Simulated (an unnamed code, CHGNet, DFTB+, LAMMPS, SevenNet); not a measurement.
**fcc Rh, surface energy (computed: mean of the (100), (110) and (111) faces)**

Reference value: 2.7 J/m² (measured, 0 K, liquid surface tension extrapolated to 0 K by a phenomenological method; average over faces, our sources range from 2.60 to 2.70; as tabulated in Patra et al. (2017), arXiv:1702.08515).

| level (code) | value (J/m²) | difference (%) |
|---|---|---|
| Lennard-Jones jacobson2022 (LAMMPS) | 5.48 | +103 |
| GFN1-xTB as cut by DFTB+ | 2.56 | -5.2 |
| CHGNet-r²SCAN | 1.62 | -40 |
| SevenNet-0 | 1.77 | -34 |
| SevenNet-l3i5 | 1.77 | -34 |
| LDA (unnamed code) | 2.93 | +8.5 |
| PBE (unnamed code) | 2.29 | -15.2 |
| PBEsol (unnamed code) | 2.72 | +0.7 |
| r²SCAN (unnamed code) | 2.53 | -6.3 |
| HSE06 (unnamed code) | 2.51 | -7.0 |

Once the reference is moved by up to 6.7 % (a margin picked here for doubts on the reference and the settings, and for temperature and zero-point motion) and values within 1.7 % count as equal, the nearest can be PBEsol (+0.7 %), GFN1-xTB as cut by DFTB+ (-5.2 %), r²SCAN (-6.3 %), HSE06 (-7.0 %) or LDA (+8.5 %). Farthest off of all levels in the table: Lennard-Jones jacobson2022 (+103 %).

Computed faces are unreconstructed. GFN1-xTB as cut by DFTB+: the method was fitted mainly to molecules. GFN1-xTB as cut by DFTB+: codes differ in how they cut the long-range tail of xTB's charge interaction in a crystal, so the value belongs to this code. HSE06: exact exchange on metals is sensitive to the k mesh and can open a false gap. HSE06: the run warned that the count of filled bands differs between k points. Values are at the level's own equilibrium cell; HSE06 at the r²SCAN cell. The unnamed code's density-functional and Hartree–Fock values are scalar-relativistic unless marked +SOC, with PAW data made under PBE.

Empirical potentials (Lennard-Jones jacobson2022) are fitted to chosen data: where that held the value shown, agreement is built in, and what lay outside the fit can be far off. Machine-learned potentials (CHGNet-r²SCAN, SevenNet-0, SevenNet-l3i5) are trained on DFT data for bulk crystals, so surfaces test them outside that data even where the bulk solid is in it.

Differences are worked out from the printed values.

The unnamed code is a program for electronic structure.
